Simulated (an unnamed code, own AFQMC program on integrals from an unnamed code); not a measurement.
# BC (doublet): quantum Monte Carlo beside coupled cluster at distance B1–C2 = 1.659 Å, 6-31G, part 2 of 3

unnamed code, Gaussian basis, and an in-house AFQMC program on its integrals; all values are calculated; 6-31G, frozen cores.

## 12. CCSDT(Q) on UHF

File in.yaml:

```yaml
crystal:
  periodic: [false, false, false]
  atoms:
    - {symbol: B, position_ang: [0.000000, 0.000000, 0.000000]}
    - {symbol: C, position_ang: [0.000000, 0.000000, 1.659000]}
basis:
  gaussian: {orbitals: 6-31G}
magnetization: {spin_polarized: true, initial_magnetization: 1}
correlation: {method: ccsdt_q, electrons: outside_noble_gas}
```

Launch:

```sh
> dft run in.yaml --threads 1 --pin off --events-out ev --progress --plain --max-ram 24576MiB --backend cuda --devices 0, --max-vram 18GiB
```

The log of the run (excerpt; [...] marks lines left out):

```text
Functional definition: HF
  name "HF"
  cite "Fock, Z. Phys. 61, 126 (1930) doi:10.1007/BF01340294"
  parent pbe
[...]
403 factors; integrals over basis functions are off by at most 9.7e-8 eV
[...]
mean field -1694.51452787 eV, -62.2722603159 hartree, gradient 1.6e-6 eV, S^2 2.361377; 25 other end points of the search recorded, 0 dependent functions left out
determinant -1694.51452787 eV, -62.2722603159 hartree, with singles and doubles -1696.99084041 eV, -62.3632631234 hartree
[...]
second order -2.44308802 eV of doubles, -0.00000000 eV of singles
cycle   1  -2.88790755 eV  change   -4.4e-1 eV  update   1.1e-1
[...]
cycle  40  -4.36639338 eV  change    2.9e-7 eV  update   2.6e-7
perturbative correction -0.18665398 eV, -0.0068594071 hartree
WARN: in the space of 8 natural orbitals, full CI finds another state of this spin 0.505 eV below this run's state, or below the method's energy where it doesn't find this run's state
WARN: the results are in doubt because among natural orbitals full CI differs from the method by +1.365 eV
Total energy: -1698.44540591 eV, -62.4167174197 hartree
In doubt: among natural orbitals full CI differs from the method by +1.365 eV
```

Wall time 23 s (1 × NVIDIA H100 80GB HBM3 with 1 thread of AMD EPYC 7R13 (Zen 3), shared host); peak host memory 1.5 GiB.

From the report: ⟨S²⟩ of the determinant 1.785 (pure doublet: 0.75); correlation -4.5530 eV; T1 0.039; largest double amplitude 0.85. The determinant is far from a pure spin state, so its energy mixes those of several spin states (harmless only where they are near-degenerate, as at dissociation). The program marks this result as in doubt; its last lines say why.

## 13. CCSDTQ on UHF

Changes to in.yaml since step 12:

```diff
@@ -8,2 +8,2 @@
 magnetization: {spin_polarized: true, initial_magnetization: 1}
-correlation: {method: ccsdt_q, electrons: outside_noble_gas}
+correlation: {method: ccsdtq, electrons: outside_noble_gas}
```

The command is unchanged.

The log of the run:

```text
Functional definition: HF
  name "HF"
  cite "Fock, Z. Phys. 61, 126 (1930) doi:10.1007/BF01340294"
  parent pbe
  exchange = exact_x
  correlation = 0
403 factors; integrals over basis functions are off by at most 9.7e-8 eV
mean field evaluation 1: about -1690.8873 eV, gradient 9.9e0 eV
mean field evaluation 2: about -1690.8892 eV, gradient 9.9e0 eV
mean field evaluation 4: about -1691.8121 eV, gradient 1.2e0 eV
mean field evaluation 8: about -1691.7799 eV, gradient 5.3e-1 eV
mean field evaluation 16: about -1694.5145 eV, gradient 1.1e-6 eV
mean field evaluation 32: about -1691.7870 eV, gradient 1.9e-2 eV
mean field evaluation 64: about -1692.5483 eV, gradient 9.9e0 eV
mean field evaluation 96: about -1693.9026 eV, gradient 4.6e-3 eV
mean field evaluation 128: about -1694.1761 eV, gradient 6.0e-2 eV
mean field evaluation 160: about -1694.4756 eV, gradient 3.5e-1 eV
mean field evaluation 192: about -1693.8836 eV, gradient 2.4e-1 eV
mean field evaluation 224: about -1693.8924 eV, gradient 1.1e-5 eV
mean field evaluation 256: about -1694.1762 eV, gradient 5.5e-4 eV
mean field evaluation 288: about -1692.6158 eV, gradient 2.0e0 eV
mean field evaluation 320: about -1694.2653 eV, gradient 2.3e0 eV
mean field evaluation 352: about -1693.8860 eV, gradient 4.2e-1 eV
mean field evaluation 384: about -1689.5137 eV, gradient 4.4e0 eV
mean field evaluation 416: about -1694.4895 eV, gradient 5.2e-4 eV
mean field evaluation 448: about -1693.1901 eV, gradient 3.6e0 eV
mean field evaluation 480: about -1692.9383 eV, gradient 2.4e-4 eV
mean field evaluation 512: about -1691.9338 eV, gradient 6.8e0 eV
mean field evaluation 544: about -1688.4873 eV, gradient 1.0e1 eV
mean field evaluation 576: about -1693.3510 eV, gradient 1.2e0 eV
mean field evaluation 608: about -1693.4251 eV, gradient 8.4e-2 eV
mean field evaluation 640: about -1693.2853 eV, gradient 6.8e-1 eV
mean field evaluation 672: about -1691.2450 eV, gradient 7.1e0 eV
mean field evaluation 704: about -1693.4216 eV, gradient 1.9e-2 eV
mean field evaluation 736: about -1693.4175 eV, gradient 7.8e-2 eV
mean field evaluation 768: about -1693.4171 eV, gradient 7.9e-2 eV
mean field evaluation 800: about -1693.4208 eV, gradient 1.3e-1 eV
mean field evaluation 832: about -1693.4155 eV, gradient 8.0e-2 eV
mean field evaluation 864: about -1693.3183 eV, gradient 4.3e-1 eV
mean field evaluation 896: about -1694.0305 eV, gradient 2.9e0 eV
mean field evaluation 928: about -1693.8921 eV, gradient 1.5e-1 eV
mean field evaluation 960: about -1693.0962 eV, gradient 5.8e-3 eV
mean field evaluation 992: about -1692.8783 eV, gradient 8.3e-3 eV
mean field evaluation 1024: about -1691.1421 eV, gradient 9.5e-2 eV
mean field evaluation 1056: about -1690.1294 eV, gradient 7.0e-2 eV
mean field evaluation 1088: about -1690.5823 eV, gradient 1.6e0 eV
mean field evaluation 1120: about -1689.8037 eV, gradient 1.7e0 eV
mean field evaluation 1152: about -1688.7153 eV, gradient 3.2e-1 eV
mean field evaluation 1184: about -1690.1300 eV, gradient 6.9e0 eV
mean field evaluation 1216: about -1693.8715 eV, gradient 3.6e-1 eV
mean field evaluation 1248: about -1694.1772 eV, gradient 6.0e-2 eV
mean field evaluation 1280: about -1693.4196 eV, gradient 3.1e-2 eV
mean field -1694.51452787 eV, -62.2722603159 hartree, gradient 1.6e-6 eV, S^2 2.361377; 25 other end points of the search recorded, 0 dependent functions left out
determinant -1694.51452787 eV, -62.2722603159 hartree, with singles and doubles -1696.99084041 eV, -62.3632631234 hartree
determinant -1694.48951249 eV, -62.2713410176 hartree, with singles and doubles -1697.40403999 eV, -62.3784479279 hartree
determinant -1694.17622172 eV, -62.2598277942 hartree, with singles and doubles -1697.42740848 eV, -62.3793067041 hartree
determinant -1693.90076419 eV, -62.2497049168 hartree, with singles and doubles -1697.30743962 eV, -62.3748979296 hartree
determinant -1693.89235856 eV, -62.2493960157 hartree, with singles and doubles -1697.39633436 eV, -62.3781647512 hartree
determinant -1693.69919112 eV, -62.2422972433 hartree, with singles and doubles -1696.67736073 eV, -62.3517429577 hartree
determinant -1693.58619553 eV, -62.2381447317 hartree, with singles and doubles -1697.15622493 eV, -62.3693408922 hartree
determinant -1693.42171939 eV, -62.2321003453 hartree, with singles and doubles -1696.05290603 eV, -62.3287946707 hartree
determinant -1693.42107706 eV, -62.2320767400 hartree, with singles and doubles -1696.07461342 eV, -62.3295924024 hartree
determinant -1693.09621085 eV, -62.2201381269 hartree, with singles and doubles -1696.20738306 eV, -62.3344715966 hartree
determinant -1692.93833202 eV, -62.2143361871 hartree, with singles and doubles -1696.68208532 eV, -62.3519165832 hartree
determinant -1692.87829792 eV, -62.2121299745 hartree, with singles and doubles -1696.70264113 eV, -62.3526719954 hartree
determinant -1691.14066507 eV, -62.1482731452 hartree, with singles and doubles -1695.49322279 eV, -62.3082266911 hartree
determinant -1694.51452787 eV, -62.2722603159 hartree, with singles and doubles -1697.11629863 eV, -62.3678736280 hartree
determinant -1694.48951249 eV, -62.2713410176 hartree, with singles and doubles -1697.47548245 eV, -62.3810733897 hartree
determinant -1694.17622172 eV, -62.2598277942 hartree, with singles and doubles -1697.49820221 eV, -62.3819083256 hartree
determinant -1693.90076419 eV, -62.2497049168 hartree, with singles and doubles -1697.37969189 eV, -62.3775531518 hartree
determinant -1693.89235856 eV, -62.2493960157 hartree, with singles and doubles -1697.46942307 eV, -62.3808507117 hartree
determinant -1693.58619553 eV, -62.2381447317 hartree, with singles and doubles -1697.48107877 eV, -62.3812790508 hartree
2 core orbitals not correlated: weight in the atoms' cores, before any rotation towards them, 1.000 or more for the frozen orbitals, at most 0.000 for the correlated occupied ones
[... 1 line left out ...]
second order -2.44308802 eV of doubles, -0.00000000 eV of singles
[... 323 lines left out ...]
the amplitudes ended above the screening CCSD energy; trying again from the screening CCSD amplitudes
[... 56 lines left out ...]
WARN: the amplitudes ended 0.428 eV above the screening CCSD of this reference; a lower solution may exist
WARN: these amplitudes may be one of several solutions (largest doubles amplitude 0.90, level shift 0.00 eV)
WARN: in the space of 8 natural orbitals, full CI finds another state of this spin 0.501 eV below this run's state, or below the method's energy where it doesn't find this run's state
Total energy: -1697.04110710 eV, -62.3651103903 hartree
```

Run time: 67 s. Hardware: 1 × NVIDIA H100 80GB HBM3 with 1 thread of AMD EPYC 7R13 (Zen 3), shared host; peak host memory 1.5 GiB.

From the report: ⟨S²⟩ of the determinant 1.785 (pure doublet: 0.75); correlation -3.1487 eV; T1 0.072; largest double amplitude 0.90. The determinant is far from a pure spin state, so its energy mixes those of several spin states (harmless only where they are near-degenerate, as at dissociation). The report flags that the cluster equations may have other roots.

## 14. Phaseless AFQMC, CISD trial on UHF

It reads the integrals that the CCSD(T) run on this determinant wrote.

Launch:

```sh
> afqmc ham --method phaseless --trial cisd --walkers 4000 --populations 20 --least-time 60 --time-step 0.005 --steps-per-block 50 --equilibration-blocks 28 --max-blocks 4000 --target-error 0.00016 --factor-cut 1e-05 --start spin_pure --seed 1266 --release-times 0.24,0.51,0.99,1.62,2.4 --release-step 0.03 --release-every 3 --taylor-order 6
```

The log of the run:

```text
orbitals 16  electrons 4 3  factors 95 of 253
reference energy -62.24939424 Eh
CCSD correlation -0.13145478 Eh in 21 cycles, weight of the determinant in the CISD state 0.7515
energy of the start -62.397699 Eh
 block  time / (1/Eh)  mean weight  energy / Eh
     1     0.250  0.9994  -62.383580
     2     0.500  0.9997  -62.376386
     3     0.750  0.9998  -62.371987
     4     1.000  0.9999  -62.369727
     5     1.250  1.0000  -62.367946
     6     1.500  0.9999  -62.367367
     7     1.750  0.9999  -62.367222
     8     2.000  0.9999  -62.367451
     9     2.250  0.9998  -62.366356
    10     2.500  0.9997  -62.365544
    13     3.250  0.9998  -62.365597
    16     4.000  0.9999  -62.365422
    19     4.750  1.0000  -62.365361
    22     5.500  1.0001  -62.365543
    25     6.250  0.9997  -62.364623
    28     7.000  0.9999  -62.365459
    31     7.750  0.9999  -62.365471
    34     8.500  0.9997  -62.361039
    37     9.250  1.0000  -62.364380
    40    10.000  1.0001  -62.364710
    43    10.750  1.0001  -62.364611
    46    11.500  0.9997  -62.367046
    49    12.250  1.0002  -62.364238
    52    13.000  1.0003  -62.365334
    55    13.750  0.9999  -62.364555
    58    14.500  1.0001  -62.363664
    61    15.250  1.0002  -62.364116
    64    16.000  1.0001  -62.364858
    67    16.750  1.0005  -62.365301
    70    17.500  0.9997  -62.365169
    73    18.250  0.9997  -62.365025
    76    19.000  1.0003  -62.364926
    79    19.750  1.0000  -62.365398
    82    20.500  0.9998  -62.365123
    85    21.250  0.9998  -62.366097
    88    22.000  0.9997  -62.364042
    91    22.750  0.9998  -62.364315
    94    23.500  1.0003  -62.360156
    97    24.250  1.0001  -62.366780
   100    25.000  1.0004  -62.364649
   103    25.750  0.9996  -62.364905
   106    26.500  1.0000  -62.364120
   109    27.250  1.0002  -62.363876
   112    28.000  0.9997  -62.364153
   115    28.750  0.9996  -62.364410
   118    29.500  1.0002  -62.364343
   121    30.250  1.0003  -62.364358
   124    31.000  1.0002  -62.364909
   127    31.750  1.0002  -62.365382
   130    32.500  1.0000  -62.363993
   133    33.250  1.0003  -62.365126
   136    34.000  0.9998  -62.365430
   139    34.750  0.9998  -62.364225
   142    35.500  1.0003  -62.363877
   145    36.250  1.0000  -62.363688
   148    37.000  1.0001  -62.364813
   151    37.750  1.0002  -62.363100
   154    38.500  0.9998  -62.364316
   157    39.250  1.0003  -62.362788
error from the spread of 20 populations
released: time / (1/Eh)  energy / Eh  error  mean overlap
  0.24  -62.364630  0.000185  0.9988
  0.51  -62.365696  0.001329  0.9976
  0.99  -62.367760  0.003608  0.9971
  1.62  -62.364119  0.000232  0.9974
  2.40  -62.364700  0.000758  0.9963
energy -62.364666 +/- 0.000133 Eh
```

Hardware: 1 × NVIDIA H100 80GB HBM3 with 2 threads of AMD EPYC 7R13 (Zen 3), shared host.

Energy -1697.0290 ± 0.0036 eV. Caveats: constraint bias not in the error; large difference; lower state.

## 15. Phaseless AFQMC, single-determinant trial on UHF

It reads the integrals that the CCSD(T) run on this determinant wrote.

Launch:

```sh
> afqmc ham --method phaseless --trial hf --walkers 4000 --populations 20 --least-time 40 --time-step 0.005 --steps-per-block 20 --equilibration-blocks 112 --max-blocks 4000 --target-error 0.0008 --factor-cut 1e-05 --start spin_pure --seed 6254 --taylor-order 6
```

The log of the run:

```text
orbitals 16  electrons 4 3  factors 95 of 253
reference energy -62.24939424 Eh
CCSD correlation -0.13145478 Eh in 21 cycles, weight of the determinant in the CISD state 0.7515
energy of the start -62.230087 Eh
 block  time / (1/Eh)  mean weight  energy / Eh
     1     0.100  0.9996  -62.245657
     2     0.200  0.9999  -62.258825
     3     0.300  1.0003  -62.269266
     4     0.400  1.0002  -62.279386
     5     0.500  1.0002  -62.287904
     6     0.600  1.0003  -62.295056
     7     0.700  1.0004  -62.301278
     8     0.800  1.0004  -62.306047
     9     0.900  1.0003  -62.310814
    10     1.000  1.0002  -62.316638
    13     1.300  1.0004  -62.326871
    19     1.900  1.0002  -62.337648
    25     2.500  1.0002  -62.342888
    31     3.100  1.0001  -62.348193
    37     3.700  0.9998  -62.348943
    43     4.300  1.0001  -62.347819
    49     4.900  1.0000  -62.346221
    55     5.500  0.9998  -62.345857
    61     6.100  0.9998  -62.344136
    67     6.700  1.0000  -62.341681
    73     7.300  0.9997  -62.347105
    79     7.900  1.0005  -62.349928
    85     8.500  1.0000  -62.349875
    91     9.100  1.0001  -62.343211
    97     9.700  1.0002  -62.337435
   103    10.300  1.0001  -62.340903
   109    10.900  1.0002  -62.345771
   115    11.500  0.9999  -62.346898
   121    12.100  0.9999  -62.347116
   127    12.700  0.9999  -62.352006
   133    13.300  0.9999  -62.351160
   139    13.900  1.0002  -62.345077
   145    14.500  1.0000  -62.345458
   151    15.100  0.9999  -62.343230
   157    15.700  1.0001  -62.341417
   163    16.300  0.9998  -62.344812
   169    16.900  1.0001  -62.343575
   175    17.500  0.9997  -62.341862
   181    18.100  1.0002  -62.349578
   187    18.700  0.9998  -62.346144
   193    19.300  0.9998  -62.347812
   199    19.900  1.0004  -62.345876
   205    20.500  1.0000  -62.346294
   211    21.100  0.9998  -62.346726
   217    21.700  1.0004  -62.347973
   223    22.300  0.9996  -62.342717
   229    22.900  1.0001  -62.341471
   235    23.500  1.0005  -62.345621
   241    24.100  0.9997  -62.347615
   247    24.700  1.0006  -62.344112
   253    25.300  0.9998  -62.346239
   259    25.900  0.9995  -62.341131
error from the spread of 20 populations
energy -62.345337 +/- 0.000781 Eh
```

Energy -1696.5031 ± 0.0212 eV. Caveats: constraint bias not in the error; large difference; lower state.

(Part 2 of 3 ends here.)
